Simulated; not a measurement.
# AlH3+ (doublet): one geometry, many settings at angle H2–Al1–H3 = 180.0°

What do other methods and options give for AlH3+ (doublet) at this geometry, and how long do they take?

Method: the settings change from run to run; program: unnamed code, Gaussian basis.

11 further runs of the same task are left out: 4 for a known fault of the program, 5 that didn't finish, 2 set aside as unsound or not needed.

## Step 1: The system

The geometry derives from a PBE0/def2-TZVP stationary point (not a proven minimum). One angle is set to the value named; bond lengths are kept.

4 atoms, charge 1, spin multiplicity 2.

Atoms are counted from 1 here; the program's logs count them from 0.

Bond lengths: Al1–H2 1.560 Å, Al1–H3 1.560 Å. Angles: H2–Al1–H3 180.0°.

As a file:

```
atom    x (Å)     y (Å)     z (Å)
 Al1  0.00000   0.06850   0.00000
  H2  0.00000   0.06850  -1.56038
  H3  0.00000   0.06850   1.56038
  H4  0.00000  -1.97067   0.00000
```

## Step 2: BCCD on UHF/6-31G

Input file in.yaml:

```yaml
crystal:
  periodic: [false, false, false]
  atoms:
    - {symbol: Al, position_ang: [0.000000, 0.068500, 0.000000]}
    - {symbol: H, position_ang: [0.000000, 0.068497, -1.560382]}
    - {symbol: H, position_ang: [0.000000, 0.068503, 1.560381]}
    - {symbol: H, position_ang: [0.000000, -1.970672, 0.000004]}
basis:
  gaussian: {orbitals: 6-31G}
total_charge: 1
magnetization: {spin_polarized: true, initial_magnetization: 1}
correlation: {method: bccd, electrons: outside_noble_gas}
```

Command:

```sh
$ dft run in.yaml --threads 1 --pin off --events-out ev --progress --plain --max-ram 2393MiB
```

Standard output:

```text
Functional definition: HF
  name "HF"
  cite "Fock, Z. Phys. 61, 126 (1930) doi:10.1007/BF01340294"
  parent pbe
  exchange = exact_x
  correlation = 0
234 factors; integrals over basis functions are off by at most 1.4e-4 eV
mean field evaluation 1: about -6618.1967 eV, gradient 6.4e0 eV
mean field evaluation 2: about -6618.1982 eV, gradient 6.4e0 eV
mean field evaluation 4: about -6618.9354 eV, gradient 5.5e-1 eV
mean field evaluation 8: about -6618.9431 eV, gradient 1.3e-3 eV
mean field evaluation 16: about -6618.9431 eV, gradient 1.2e-6 eV
mean field -6618.94314704 eV, -243.2416741729 hartree, gradient 1.2e-6 eV, S^2 0.753015; 0 other end points of the search recorded, 0 dependent functions left out
5 core orbitals not correlated: weight in the atoms' cores, before any rotation towards them, 1.000 or more for the frozen orbitals, at most 0.000 for the correlated occupied ones
reference -6618.94314704 eV, -243.2416741729 hartree; 3, 2 occupied and 11, 12 virtual orbitals, 234 factors
second order -0.82558075 eV of doubles, -0.00000000 eV of singles
cycle   1  -1.07280924 eV  change   -2.5e-1 eV  update   4.6e-2
cycle   2  -1.21922606 eV  change   -1.5e-1 eV  update   2.2e-2
cycle   3  -1.22584696 eV  change   -6.6e-3 eV  update   6.9e-3
cycle   4  -1.22865798 eV  change   -2.8e-3 eV  update   2.8e-3
cycle   5  -1.22865439 eV  change    3.6e-6 eV  update   9.2e-4
cycle   6  -1.22862376 eV  change    3.1e-5 eV  update   4.0e-4
cycle   7  -1.22882582 eV  change   -2.0e-4 eV  update   1.1e-4
cycle   8  -1.22876148 eV  change    6.4e-5 eV  update   2.8e-5
cycle   9  -1.22876231 eV  change   -8.2e-7 eV  update   1.0e-5
cycle  10  -1.22876458 eV  change   -2.3e-6 eV  update   3.7e-6
Total energy: -6620.17191162 eV, -243.2868304382 hartree
```

Wall time 0.48 s (1 thread of Arm Neoverse N1, shared host).

From the report: ⟨S²⟩ of the determinant 0.753 (pure doublet: 0.75); correlation -1.2288 eV; largest double amplitude 0.06.

## Step 3: CASSCF(1,4)/6-31G*

in.yaml, as its differences from that of step 2:

```diff
@@ -8,5 +8,6 @@
 basis:
-  gaussian: {orbitals: 6-31G}
+  gaussian: {orbitals: "6-31G*"}
 total_charge: 1
-magnetization: {spin_polarized: true, initial_magnetization: 1}
-correlation: {method: bccd, electrons: outside_noble_gas}
+magnetization: {spin_polarized: false, initial_magnetization: 1}
+hamiltonian: {pseudopotentials: {relativity: scalar}}
+correlation: {active_space: {window: {electrons: 1, orbitals: 4}, states: [{multiplicity: 2, weights: [0.5, 0.5, 1]}]}}
```

The command is unchanged.

Standard output:

```text
Functional definition: HF
  name "HF"
  cite "Fock, Z. Phys. 61, 126 (1930) doi:10.1007/BF01340294"
  parent pbe
  exchange = exact_x
  correlation = 0
445 factors; integrals over basis functions are off by at most 1.4e-7 eV
mean field evaluation 1: about -6629.3926 eV, gradient 8.0e0 eV
mean field evaluation 2: about -6629.3956 eV, gradient 8.0e0 eV
mean field evaluation 4: about -6630.2328 eV, gradient 4.9e-1 eV
mean field evaluation 8: about -6630.2340 eV, gradient 2.0e-4 eV
mean field -6630.23402274 eV, -243.6566062018 hartree, gradient 1.1e-6 eV, S^2 0.750000; 0 other end points of the search recorded, 0 dependent functions left out
reference -6630.23402274 eV, -243.6566062018 hartree; 8, 7 occupied and 17, 18 virtual orbitals, 445 factors
state -6629.02822040 eV, -243.6122937830 hartree
state -6622.11686408 eV, -243.3583061227 hartree
state -6621.16749554 eV, -243.3234174724 hartree
Total energy: -6623.37001889 eV, -243.4043587126 hartree
Relativity: scalar
```

Wall time 0.51 s (1 thread of Arm Neoverse N1, shared host).

From the report: 4 determinants; active occupations (of the averaged states) 0.50, 0.25, 0.25, 0.00.

## Step 4: CCSD(T) on ROHF/def2-SVP

Input file in.yaml:

```yaml
crystal:
  periodic: [false, false, false]
  atoms:
    - {symbol: Al, position_ang: [0.000000, 0.068500, 0.000000]}
    - {symbol: H, position_ang: [0.000000, 0.068497, -1.560382]}
    - {symbol: H, position_ang: [0.000000, 0.068503, 1.560381]}
    - {symbol: H, position_ang: [0.000000, -1.970672, 0.000004]}
basis:
  gaussian: {orbitals: def2-SVP, fitting: {mean_field: def2-universal-jkfit}}
total_charge: 1
magnetization: {spin_polarized: false, initial_magnetization: 1}
correlation: {method: ccsd_t, electrons: valence}
scf: {lower_state_search: off}
output: {forces: true}
```

The command is unchanged.

Standard output, cut to the lines that bear on the results:

```text
Functional definition: HF
  name "HF"
  cite "Fock, Z. Phys. 61, 126 (1930) doi:10.1007/BF01340294"
  parent pbe
[...]
182 factors; integrals over basis functions are off by at most 5.0e-1 eV
[...]
mean field -6617.79257387 eV, -243.1993913888 hartree, gradient 3.9e-7 eV, S^2 0.750000; 0 other end points of the search recorded, 0 dependent functions left out
5 core orbitals not correlated: weight in the atoms' cores, before any rotation towards them, 1.000 or more for the frozen orbitals, at most 0.000 for the correlated occupied ones
reference -6617.79257387 eV, -243.1993913888 hartree; 3, 2 occupied and 25, 26 virtual orbitals, 182 factors
second order -1.43241254 eV of doubles, -0.01000200 eV of singles
cycle   1  -1.77340568 eV  change   -3.3e-1 eV  update   4.7e-2
[...]
cycle  11  -1.93501512 eV  change   -1.3e-6 eV  update   2.3e-6
perturbative correction -0.02164756 eV, -0.0007955331 hartree
[...]
Total energy: -6619.74923654 eV, -243.2712974158 hartree
Atom 0 at     0.000000     0.068500     0.000000 Å, force    -0.000000    -0.297514     0.000001 eV/Å
Atom 1 at     0.000000     0.068497    -1.560382 Å, force     0.000000     0.199718     0.102803 eV/Å
Atom 2 at     0.000000     0.068503     1.560381 Å, force    -0.000000     0.199717    -0.102803 eV/Å
Atom 3 at     0.000000    -1.970672     0.000004 Å, force    -0.000000    -0.101921     0.000000 eV/Å
Dipole moment:    -0.000000    -0.057797     0.000000 e Å
Checks for a lower state left out: starts, cluster_reference, orbital_swaps, neighbouring_geometries, increment
```

Run time: 0.97 s. Hardware: 1 thread of Arm Neoverse N1, shared host.

From the report: correlation -1.9567 eV; T1 0.021; largest double amplitude 0.06.

## Step 5: NEVPT4(SD)(3,3)/cc-pVDZ

Input file in.yaml:

```yaml
crystal:
  periodic: [false, false, false]
  atoms:
    - {symbol: Al, position_ang: [0.000000, 0.068500, 0.000000]}
    - {symbol: H, position_ang: [0.000000, 0.068497, -1.560382]}
    - {symbol: H, position_ang: [0.000000, 0.068503, 1.560381]}
    - {symbol: H, position_ang: [0.000000, -1.970672, 0.000004]}
basis:
  gaussian: {orbitals: cc-pVDZ, point_charges: [{charge: 1.00, position_ang: [3.598, 0.404, 0.272]}]}
total_charge: 1
magnetization: {spin_polarized: false, initial_magnetization: 1}
correlation: {method: fic_nevpt4_sd, electrons: outside_noble_gas, active_space: {window: {electrons: 3, orbitals: 3}, states: [{multiplicity: 2, weights: [0.5, 0.5, 1]}]}}
```

Same command.

Standard output, cut to the lines that bear on the results:

```text
Functional definition: HF
  name "HF"
  cite "Fock, Z. Phys. 61, 126 (1930) doi:10.1007/BF01340294"
  parent pbe
[...]
604 factors; integrals over basis functions are off by at most 2.4e-7 eV
[...]
mean field -6616.01711783 eV, -243.1341445828 hartree, gradient 1.3e-6 eV, S^2 0.750000; 0 other end points of the search recorded, 0 dependent functions left out
reference -6616.01711783 eV, -243.1341445828 hartree; 8, 7 occupied and 25, 26 virtual orbitals, 604 factors
state -6615.48694395 eV, -243.1146610520 hartree
state -6610.91563066 eV, -242.9466683872 hartree
state -6610.06263495 eV, -242.9153213730 hartree
state -6615.48694395 eV, -243.1146610520 hartree; corrected -6617.98930680 eV, -243.2066211908 hartree
state -6610.91563066 eV, -242.9466683872 hartree; corrected -6613.07047942 eV, -243.0258576184 hartree
state -6610.06263495 eV, -242.9153213730 hartree; corrected -6612.41234254 eV, -243.0016715342 hartree
Total energy: -6613.97111782 eV, -243.0589554694 hartree
```

Run time: 1.1 s. Hardware: 1 thread of Arm Neoverse N1, shared host.

From the report: 9 determinants; active occupations (of the averaged states) 1.32, 1.08, 0.61.

## Step 6: CISDT/cc-pVDZ

Input file in.yaml:

```yaml
crystal:
  periodic: [false, false, false]
  atoms:
    - {symbol: Al, position_ang: [0.000000, 0.068500, 0.000000]}
    - {symbol: H, position_ang: [0.000000, 0.068497, -1.560382]}
    - {symbol: H, position_ang: [0.000000, 0.068503, 1.560381]}
    - {symbol: H, position_ang: [0.000000, -1.970672, 0.000004]}
basis:
  gaussian: {orbitals: cc-pVDZ, point_charges: [{charge: 1.00, position_ang: [2.574, -0.003, 0.970]}]}
total_charge: 1
magnetization: {spin_polarized: false, initial_magnetization: 1}
correlation: {active_space: {ras: {orbitals: [2, 1, 25], electrons: 5, max_holes: 3, max_particles: 3}, fixed_orbitals: true}}
accuracy: high
scf: {lower_state_search: full}
```

Same command.

Standard output:

```text
Functional definition: HF
  name "HF"
  cite "Fock, Z. Phys. 61, 126 (1930) doi:10.1007/BF01340294"
  parent pbe
  exchange = exact_x
  correlation = 0
683 factors; integrals over basis functions are off by at most 3.4e-9 eV
mean field evaluation 1: about -6614.0755 eV, gradient 8.0e0 eV
mean field evaluation 2: about -6614.0748 eV, gradient 8.0e0 eV
mean field evaluation 4: about -6614.9786 eV, gradient 5.4e-1 eV
mean field evaluation 8: about -6614.9800 eV, gradient 3.1e-4 eV
mean field evaluation 16: about -6596.8109 eV, gradient 2.6e1 eV
mean field evaluation 32: about -6614.9825 eV, gradient 2.1e-1 eV
mean field -6614.98004037 eV, -243.0960326892 hartree, gradient 1.2e-8 eV, S^2 0.750000; 3 other end points of the search recorded, 0 dependent functions left out
reference -6614.98004037 eV, -243.0960326892 hartree; 8, 7 occupied and 25, 26 virtual orbitals, 683 factors
state -6616.98596003 eV, -243.1697488769 hartree
Total energy: -6616.98596003 eV, -243.1697488769 hartree
```

Run time: 2.2 s. Hardware: 1 thread of Arm Neoverse N1, shared host.

From the report: 98,328 determinants.

## Step 7: CCSD(T) on UHF/aug-cc-pVDZ

Input file in.yaml:

```yaml
crystal:
  periodic: [false, false, false]
  atoms:
    - {symbol: Al, position_ang: [0.000000, 0.068500, 0.000000]}
    - {symbol: H, position_ang: [0.000000, 0.068497, -1.560382]}
    - {symbol: H, position_ang: [0.000000, 0.068503, 1.560381]}
    - {symbol: H, position_ang: [0.000000, -1.970672, 0.000004]}
basis:
  gaussian: {orbitals: aug-cc-pVDZ}
total_charge: 1
magnetization: {spin_polarized: true, initial_magnetization: 1}
correlation: {method: ccsd_t, electrons: outside_noble_gas}
accuracy: high
```

The command is unchanged.

Standard output, cut to the lines that bear on the results:

```text
Functional definition: HF
  name "HF"
  cite "Fock, Z. Phys. 61, 126 (1930) doi:10.1007/BF01340294"
  parent pbe
[...]
1061 factors; integrals over basis functions are off by at most 3.9e-9 eV
[...]
mean field -6620.00997009 eV, -243.2808791968 hartree, gradient 1.4e-8 eV, S^2 0.753177; 0 other end points of the search recorded, 0 dependent functions left out
5 core orbitals not correlated: weight in the atoms' cores, before any rotation towards them, 1.000 or more for the frozen orbitals, at most 0.000 for the correlated occupied ones
reference -6620.00997009 eV, -243.2808791968 hartree; 3, 2 occupied and 46, 47 virtual orbitals, 1061 factors
second order -1.49776042 eV of doubles, -0.00000000 eV of singles
cycle   1  -1.85019607 eV  change   -3.5e-1 eV  update   4.9e-2
[...]
cycle  23  -2.02137970 eV  change   4.9e-10 eV  update  5.2e-10
perturbative correction -0.02435413 eV, -0.0008949977 hartree
Total energy: -6622.05570391 eV, -243.3560585282 hartree
```

It took 4 s on 1 thread of Arm Neoverse N1, shared host.

From the report: ⟨S²⟩ of the determinant 0.753 (pure doublet: 0.75); correlation -2.0457 eV; T1 0.015; largest double amplitude 0.06.

## Step 8: HF/def2-SVP

in.yaml, as its differences from that of step 7:

```diff
@@ -8,6 +8,7 @@
 basis:
-  gaussian: {orbitals: aug-cc-pVDZ}
+  gaussian: {orbitals: def2-SVP}
 total_charge: 1
 magnetization: {spin_polarized: true, initial_magnetization: 1}
-correlation: {method: ccsd_t, electrons: outside_noble_gas}
+hamiltonian: {xc: hf}
 accuracy: high
+output: {orbitals: {seedname: orbitals}}
```

Same command.

Standard output:

```text
Functional definition: HF
  name "HF"
  cite "Fock, Z. Phys. 61, 126 (1930) doi:10.1007/BF01340294"
  parent pbe
  exchange = exact_x
  correlation = 0
618 factors; integrals over basis functions are off by at most 3.8e-9 eV
mean field evaluation 1: about -6616.9506 eV, gradient 6.9e0 eV
mean field evaluation 2: about -6616.9515 eV, gradient 6.9e0 eV
mean field evaluation 4: about -6617.7987 eV, gradient 6.6e-1 eV
mean field evaluation 8: about -6617.8098 eV, gradient 3.3e-3 eV
mean field -6617.80983297 eV, -243.2000256489 hartree, gradient 2.3e-8 eV, S^2 0.752807; 0 other end points of the search recorded, 0 dependent functions left out
reference -6617.80983297 eV, -243.2000256489 hartree; 8, 7 occupied and 25, 26 virtual orbitals, 618 factors
Total energy: -6617.80983297 eV, -243.2000256489 hartree
```

It took 0.36 s on 1 thread of Arm Neoverse N1, shared host.

From the report: ⟨S²⟩ of the determinant 0.753 (pure doublet: 0.75).

## Step 9: HF/6-31G*

in.yaml, as its differences from that of step 8:

```diff
@@ -8,7 +8,7 @@
 basis:
-  gaussian: {orbitals: def2-SVP}
+  gaussian: {orbitals: "6-31G*", fitting: {mean_field: def2-universal-jkfit}}
 total_charge: 1
-magnetization: {spin_polarized: true, initial_magnetization: 1}
+magnetization: {spin_polarized: false, initial_magnetization: 1}
 hamiltonian: {xc: hf}
 accuracy: high
-output: {orbitals: {seedname: orbitals}}
+output: {forces: true, orbitals: {seedname: orbitals}}
```

The command is unchanged.

Standard output, cut to the lines that bear on the results:

```text
Functional definition: HF
  name "HF"
  cite "Fock, Z. Phys. 61, 126 (1930) doi:10.1007/BF01340294"
  parent pbe
[...]
182 factors; integrals over basis functions are off by at most 1.3e-1 eV
[...]
mean field -6619.45607802 eV, -243.2605240387 hartree, gradient 2.4e-8 eV, S^2 0.750000; 0 other end points of the search recorded, 0 dependent functions left out
[...]
reference -6619.45607802 eV, -243.2605240387 hartree; 8, 7 occupied and 17, 18 virtual orbitals, 182 factors
Total energy: -6619.45607802 eV, -243.2605240387 hartree
Atom 0 at     0.000000     0.068500     0.000000 Å, force    -0.000000     0.011630    -0.000000 eV/Å
Atom 1 at     0.000000     0.068497    -1.560382 Å, force     0.000000     0.207352     0.248292 eV/Å
Atom 2 at     0.000000     0.068503     1.560381 Å, force     0.000000     0.207351    -0.248293 eV/Å
Atom 3 at     0.000000    -1.970672     0.000004 Å, force    -0.000000    -0.426333     0.000001 eV/Å
Dipole moment:     0.000000    -0.048383     0.000000 e Å
```

Wall time 0.15 s (1 thread of Arm Neoverse N1, shared host).

## Step 10: MRCISD+Q(1,6)/6-31G*

Input file in.yaml:

```yaml
crystal:
  periodic: [false, false, false]
  atoms:
    - {symbol: Al, position_ang: [0.000000, 0.068500, 0.000000]}
    - {symbol: H, position_ang: [0.000000, 0.068497, -1.560382]}
    - {symbol: H, position_ang: [0.000000, 0.068503, 1.560381]}
    - {symbol: H, position_ang: [0.000000, -1.970672, 0.000004]}
basis:
  gaussian: {orbitals: "6-31G*", point_charges: [{charge: 1.00, position_ang: [3.899, -0.455, 0.074]}]}
total_charge: 1
magnetization: {spin_polarized: false, initial_magnetization: 1}
correlation: {method: fic_mrcisd_q, electrons: valence, active_space: {window: {electrons: 1, orbitals: 6}}}
```

Same command.

Standard output, cut to the lines that bear on the results:

```text
Functional definition: HF
  name "HF"
  cite "Fock, Z. Phys. 61, 126 (1930) doi:10.1007/BF01340294"
  parent pbe
[...]
261 factors; integrals over basis functions are off by at most 6.3e-4 eV
[...]
mean field -6615.77476580 eV, -243.1252383099 hartree, gradient 8.9e-7 eV, S^2 0.750000; 0 other end points of the search recorded, 0 dependent functions left out
reference -6615.77476580 eV, -243.1252383099 hartree; 8, 7 occupied and 17, 18 virtual orbitals, 261 factors
state -6615.77476580 eV, -243.1252383099 hartree
contracted CI cycle   1: correlation 0.00000000 eV, 0.0000000000 hartree, residual 7.92e0 eV
contracted CI cycle   2: correlation -1.41940917 eV, -0.0521623250 hartree, residual 1.49e0 eV
contracted CI cycle   3: correlation -1.49002805 eV, -0.0547575210 hartree, residual 6.08e-1 eV
contracted CI cycle   4: correlation -1.49993414 eV, -0.0551215630 hartree, residual 2.30e-1 eV
contracted CI cycle   5: correlation -1.50160989 eV, -0.0551831455 hartree, residual 9.87e-2 eV
contracted CI cycle   6: correlation -1.50187866 eV, -0.0551930229 hartree, residual 3.07e-2 eV
contracted CI cycle   7: correlation -1.50190019 eV, -0.0551938138 hartree, residual 8.80e-3 eV
contracted CI cycle   8: correlation -1.50190171 eV, -0.0551938698 hartree, residual 2.22e-3 eV
contracted CI cycle   9: correlation -1.50190183 eV, -0.0551938742 hartree, residual 6.36e-4 eV
state -6615.77476580 eV, -243.1252383099 hartree; corrected -6617.34915149 eV, -243.1830959169 hartree
WARN: 5 active orbitals are nearly empty or full. The corrections depend on them more than the energy does, and are more stable in an active space without them
Total energy: -6617.34915149 eV, -243.1830959169 hartree
```

Run time: 1.1 s. Hardware: 1 thread of Arm Neoverse N1, shared host.

From the report: 6 determinants; active occupations 1.00, 0.00, 0.00, 0.00, 0.00, 0.00. The report marks this result as in doubt.

## Step 11: The runs in one table

Where basis and cores are those of an earlier FCI/aug-cc-pVDZ run (-6622.0674 eV), and the state is the same kind, the miss against it is given. † marks a result that the program doubts.

```
                                                                  level         correlated  functions  energy (eV)  from FCI (meV)    time
                                                      BCCD on UHF/6-31G  outside noble gas         19   -6620.1719                  0.48 s
            CASSCF(1,4)/6-31G* (mean of several states, relativity set)                            25   -6623.3700                  0.51 s
                                               CCSD(T) on ROHF/def2-SVP            valence         33   -6619.7492                  0.97 s
NEVPT4(SD)(3,3)/cc-pVDZ (mean of several states, beside a point charge)  outside noble gas         33   -6613.9711                   1.1 s
                                  CISDT/cc-pVDZ (beside a point charge)            valence         33   -6616.9860                   2.2 s
                                             CCSD(T) on UHF/aug-cc-pVDZ  outside noble gas         54   -6622.0557            11.7     4 s
                                                            HF/def2-SVP                            33   -6617.8098                  0.36 s
                                                              HF/6-31G*                            25   -6619.4561                  0.15 s
                         MRCISD+Q(1,6)/6-31G* (beside a point charge) †            valence         25   -6617.3492                   1.1 s
```

## Step 12: Results

| quantity | value |
| --- | --- |
| runs | 9 |
| quickest | HF/6-31G*, 0.15 s |
| slowest | CCSD(T) on UHF/aug-cc-pVDZ, 4 s |

In words: Total energies in different bases, with other cores or another treatment of relativity can't be set against each other. CCSD(T) on UHF/aug-cc-pVDZ took 26 times as long as HF/6-31G*; the jobs differ in more than the method.
